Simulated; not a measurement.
# CHAl (singlet): one geometry, many settings at angle C2–Al1–H3 = 156.8°, part 2 of 2

Gaussian basis; the settings change from run to run.

## Step 7: CCSDT on UHF/def2-SVP

in.yaml reads:

```yaml
crystal:
  periodic: [false, false, false]
  atoms:
    - {symbol: Al, position_ang: [-0.235572, 0.000000, 0.108543]}
    - {symbol: C, position_ang: [0.151207, 0.000000, -1.775699]}
    - {symbol: H, position_ang: [0.084365, 0.000000, 1.667156]}
basis:
  gaussian: {orbitals: def2-SVP}
magnetization: {spin_polarized: true, initial_magnetization: 0}
correlation: {method: ccsdt, electrons: outside_noble_gas}
accuracy: high
scf: {lower_state_search: off}
```

Started as:

```
$ dft run in.yaml --threads 1 --pin off --events-out ev --progress --plain --max-ram 2393MiB
```

The program printed, cut to the lines that bear on the results:

```text
Functional definition: HF
  name "HF"
  cite "Fock, Z. Phys. 61, 126 (1930) doi:10.1007/BF01340294"
  parent pbe
[...]
681 factors; integrals over basis functions are off by at most 3.8e-9 eV
[...]
mean field -7618.94942384 eV, -279.9912270168 hartree, gradient 3.4e-8 eV, S^2 0.000000; 0 other end points of the search recorded, 0 dependent functions left out
6 core orbitals not correlated: weight in the atoms' cores, before any rotation towards them, 1.000 or more for the frozen orbitals, at most 0.000 for the correlated occupied ones
reference -7618.94942384 eV, -279.9912270168 hartree; 4, 4 occupied and 27, 27 virtual orbitals, 681 factors
second order -4.42959677 eV of doubles, -0.00000000 eV of singles
cycle   1  -4.87441066 eV  change   -4.4e-1 eV  update   1.3e-1
[...]
cycle 104  -5.71790700 eV  change   3.5e-10 eV  update  2.3e-10
Total energy: -7624.66733084 eV, -280.2013562232 hartree
Checks for a lower state left out: stability, starts, cluster_reference, orbital_swaps, neighbouring_geometries, increment
```

It took 11 s on 1 thread of AMD EPYC 9R14, shared host.

From the report: ⟨S²⟩ of the determinant 0.000 (pure singlet: 0.00); correlation -5.7179 eV; T1 0.049; largest double amplitude 0.34.

## Step 8: CCSD on RHF/cc-pVDZ

in.yaml reads:

```yaml
crystal:
  periodic: [false, false, false]
  atoms:
    - {symbol: Al, position_ang: [-0.235572, 0.000000, 0.108543]}
    - {symbol: C, position_ang: [0.151207, 0.000000, -1.775699]}
    - {symbol: H, position_ang: [0.084365, 0.000000, 1.667156]}
basis:
  gaussian: {orbitals: cc-pVDZ}
magnetization: {spin_polarized: false}
correlation: {method: ccsd, electrons: all}
output: {forces: true}
```

Same command.

The program printed, cut to the lines that bear on the results:

```text
Functional definition: HF
  name "HF"
  cite "Fock, Z. Phys. 61, 126 (1930) doi:10.1007/BF01340294"
  parent pbe
[...]
357 factors; integrals over basis functions are off by at most 9.1e-4 eV
[...]
mean field -7622.24408533 eV, -280.1123035934 hartree, gradient 2.4e-6 eV, S^2 0.000000; 10 other end points of the search recorded, 0 dependent functions left out; unrestricted orbitals would lower it
[...]
determinant -7622.24408533 eV, -280.1123035934 hartree, with singles and doubles -7627.82978258 eV, -280.3175741810 hartree
determinant -7622.19322516 eV, -280.1104345166 hartree, with singles and doubles -7627.81405000 eV, -280.3169960195 hartree
determinant -7619.02249422 eV, -279.9939123038 hartree, with singles and doubles -7625.23676553 eV, -280.2222825620 hartree
determinant -7622.24408533 eV, -280.1123035934 hartree, with singles and doubles -7627.83530942 eV, -280.3177772886 hartree
determinant -7622.19322516 eV, -280.1104345166 hartree, with singles and doubles -7627.82100131 eV, -280.3172514753 hartree
unrestricted determinant -7623.74490578 eV, -280.1674577276 hartree, S^2 1.5171
reference -7622.24408533 eV, -280.1123035934 hartree; 10, 10 occupied and 27, 27 virtual orbitals, 357 factors
second order -4.61021620 eV of doubles, -0.00000000 eV of singles
cycle   1  -5.59122441 eV  change   -3.3e-7 eV  update   2.3e-6
[...]
cycle   7  -5.59122278 eV  change    1.5e-9 eV  update   1.4e-8
[...]
Total energy: -7627.83530811 eV, -280.3177772406 hartree
Atom 0 at    -0.235572     0.000000     0.108543 Å, force     0.006535    -0.000000     0.658376 eV/Å
Atom 1 at     0.151207     0.000000    -1.775699 Å, force     0.071656     0.000000    -0.691877 eV/Å
Atom 2 at     0.084365     0.000000     1.667156 Å, force    -0.078191     0.000000     0.033501 eV/Å
Dipole moment:    -0.069497    -0.000000     0.529445 e Å
```

Run time: 4 s. Hardware: 1 thread of AMD EPYC 9R14, shared host.

From the report: correlation -5.5912 eV; T1 0.018; largest double amplitude 0.15.

## Step 9: BCCD(T) on UHF/aug-cc-pVDZ

Changes to in.yaml since step 8:

```diff
@@ -7,5 +7,4 @@
 basis:
-  gaussian: {orbitals: cc-pVDZ}
-magnetization: {spin_polarized: false}
-correlation: {method: ccsd, electrons: all}
-output: {forces: true}
+  gaussian: {orbitals: aug-cc-pVDZ}
+magnetization: {spin_polarized: true, initial_magnetization: 0}
+correlation: {method: bccd_t, electrons: outside_noble_gas}
```

The command is unchanged.

The program printed, cut to the lines that bear on the results:

```text
Functional definition: HF
  name "HF"
  cite "Fock, Z. Phys. 61, 126 (1930) doi:10.1007/BF01340294"
  parent pbe
[...]
596 factors; integrals over basis functions are off by at most 5.2e-4 eV
[...]
mean field -7623.85830776 eV, -280.1716251733 hartree, gradient 1.7e-6 eV, S^2 1.504316; 38 other end points of the search recorded, 0 dependent functions left out
determinant -7623.85830776 eV, -280.1716251733 hartree, with singles and doubles -7628.55039658 eV, -280.3440562573 hartree
determinant -7623.62695500 eV, -280.1631231165 hartree, with singles and doubles -7628.50611731 eV, -280.3424290241 hartree
determinant -7623.57313900 eV, -280.1611454146 hartree, with singles and doubles -7628.61742076 eV, -280.3465193503 hartree
determinant -7623.53920042 eV, -280.1598981950 hartree, with singles and doubles -7628.60765288 eV, -280.3461603874 hartree
[...]
determinant -7623.57313900 eV, -280.1611454146 hartree, with singles and doubles -7628.62431955 eV, -280.3467728763 hartree
determinant -7623.53920042 eV, -280.1598981950 hartree, with singles and doubles -7628.61559106 eV, -280.3464521101 hartree
[...]
6 core orbitals not correlated: weight in the atoms' cores, before any rotation towards them, 1.000 or more for the frozen orbitals, at most 0.000 for the correlated occupied ones
reference -7623.53920044 eV, -280.1598981956 hartree; 4, 4 occupied and 49, 49 virtual orbitals, 596 factors
second order -4.10874898 eV of doubles, -0.00000000 eV of singles
cycle   1  -5.04802537 eV  change    2.8e-2 eV  update   2.7e-2
[...]
cycle  15  -5.05650286 eV  change    5.4e-6 eV  update   9.4e-6
perturbative correction -0.33153018 eV, -0.0121835092 hartree
WARN: the results are in doubt because among natural orbitals full CI differs from the method by +0.775 eV
Total energy: -7628.92723347 eV, -280.3579047575 hartree
In doubt: among natural orbitals full CI differs from the method by +0.775 eV
```

Run time: 24 s. Hardware: 1 thread of AMD EPYC 9R14, shared host.

From the report: ⟨S²⟩ of the determinant 1.050 (pure singlet: 0.00); correlation -5.3880 eV; largest double amplitude 0.06. The determinant is far from a pure spin state, so its energy mixes those of several spin states (harmless only where they are near-degenerate, as at dissociation). The program marks this result as in doubt; its last lines say why.

## Step 10: MRCISD+Q(2,6)/STO-3G

in.yaml reads:

```yaml
crystal:
  periodic: [false, false, false]
  atoms:
    - {symbol: Al, position_ang: [-0.235572, 0.000000, 0.108543]}
    - {symbol: C, position_ang: [0.151207, 0.000000, -1.775699]}
    - {symbol: H, position_ang: [0.084365, 0.000000, 1.667156]}
basis:
  gaussian: {orbitals: STO-3G}
correlation: {method: fic_mrcisd_q, electrons: all, active_space: {window: {electrons: 2, orbitals: 6}}}
```

Same command.

The program printed, cut to the lines that bear on the results:

```text
Functional definition: HF
  name "HF"
  cite "Fock, Z. Phys. 61, 126 (1930) doi:10.1007/BF01340294"
  parent pbe
[...]
168 factors; integrals over basis functions are off by at most 2.5e-5 eV
[...]
mean field -7528.31631790 eV, -276.6605218068 hartree, gradient 4.6e-7 eV, S^2 0.000000; 9 other end points of the search recorded, 0 dependent functions left out; unrestricted orbitals would lower it
reference -7528.31631790 eV, -276.6605218068 hartree; 10, 10 occupied and 5, 5 virtual orbitals, 168 factors
state -7529.70630872 eV, -276.7116030270 hartree
contracted CI cycle   1: correlation 0.00000000 eV, 0.0000000000 hartree, residual 9.76e0 eV
contracted CI cycle   2: correlation -1.84737129 eV, -0.0678896428 hartree, residual 3.60e0 eV
contracted CI cycle   3: correlation -2.09365834 eV, -0.0769405250 hartree, residual 1.09e0 eV
contracted CI cycle   4: correlation -2.12430663 eV, -0.0780668288 hartree, residual 4.94e-1 eV
contracted CI cycle   5: correlation -2.13276905 eV, -0.0783778171 hartree, residual 2.85e-1 eV
contracted CI cycle   6: correlation -2.13572707 eV, -0.0784865222 hartree, residual 2.07e-1 eV
contracted CI cycle   7: correlation -2.13762701 eV, -0.0785563437 hartree, residual 1.38e-1 eV
contracted CI cycle   8: correlation -2.13819187 eV, -0.0785771019 hartree, residual 7.23e-2 eV
contracted CI cycle   9: correlation -2.13832371 eV, -0.0785819470 hartree, residual 3.28e-2 eV
contracted CI cycle  10: correlation -2.13835159 eV, -0.0785829716 hartree, residual 1.47e-2 eV
contracted CI cycle  11: correlation -2.13835641 eV, -0.0785831487 hartree, residual 6.34e-3 eV
contracted CI cycle  12: correlation -2.13835722 eV, -0.0785831783 hartree, residual 2.47e-3 eV
contracted CI cycle  13: correlation -2.13835734 eV, -0.0785831828 hartree, residual 1.07e-3 eV
state -7529.70630872 eV, -276.7116030270 hartree; corrected -7532.02767288 eV, -276.7969115866 hartree
Total energy: -7532.02767288 eV, -276.7969115866 hartree
```

It took 0.51 s on 1 thread of AMD EPYC 9R14, shared host.

From the report: 20 determinants; active occupations 1.75, 0.23, 0.02, 0.00, 0.00, 0.00.

## Step 11: All runs side by side

 † marks a result that the program doubts.

| level | correlated | functions | energy (eV) | time |
| --- | --- | --- | --- | --- |
| BCCD on RHF/cc-pVTZ | valence | 78 | -7628.9514 | 14 s |
| HF/6-31G |  | 24 | -7620.8824 | 0.24 s |
| CCSDT(Q)/B on RHF/6-31G | outside noble gas | 24 | -7624.9939 | 4.7 s |
| CCSD on RHF/6-31G* | valence | 36 | -7626.7562 | 1.8 s |
| BCCD(T) on UHF/6-31G † | outside noble gas | 24 | -7625.6671 | 4 s |
| CCSDT on UHF/def2-SVP | outside noble gas | 37 | -7624.6673 | 11 s |
| CCSD on RHF/cc-pVDZ | all | 37 | -7627.8353 | 4 s |
| BCCD(T) on UHF/aug-cc-pVDZ † | outside noble gas | 59 | -7628.9272 | 24 s |
| MRCISD+Q(2,6)/STO-3G | all | 15 | -7532.0277 | 0.51 s |

## Step 12: What came out

What follows sums up all 2 parts.

| quantity | value |
| --- | --- |
| runs | 9 |
| quickest | HF/6-31G, 0.24 s |
| slowest | BCCD(T) on UHF/aug-cc-pVDZ †, 24 s |

In words: Total energies in different bases, with other cores or another treatment of relativity can't be set against each other. BCCD(T) on UHF/aug-cc-pVDZ † took 98 times as long as HF/6-31G; the jobs differ in more than the method.
